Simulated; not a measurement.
# Ladder of methods for the band gap of chalcopyrite CdSiAs2 (cell taken from a computed entry)

Reference value: 1.55 eV (measured, temperature not stated, not corrected to a static lattice, direct, our sources range from 1.55 to 1.60; as tabulated in Rashkeev et al. (1999), arXiv:cond-mat/9809378).

```tsv
level (code)	value (eV)
PBE+SOC	0.63 (direct)
PBEsol+SOC	0.56 (direct)
r²SCAN+SOC	?
HSE06+SOC	1.44
```

What belongs in the gaps?


- r²SCAN+SOC, value (eV): 1.11

Differences against the reference: PBE+SOC -0.92 eV, PBEsol+SOC -0.99 eV, r²SCAN+SOC -0.44 eV, HSE06+SOC -0.11 eV.

Closest of the ranked levels: HSE06+SOC (-0.11 eV). Farthest off among them: PBEsol+SOC (-0.99 eV).

Semilocal Kohn–Sham gaps run low as a rule, and all computed gaps are for a static lattice, while measured ones hold electron–phonon shifts unless said otherwise.  Values are at the PBEsol cell. Cutoffs and k meshes differ between the levels. The program's density-functional and Hartree–Fock values are scalar-relativistic unless marked +SOC, with PAW data made under PBE.

Differences are worked out from the printed values.
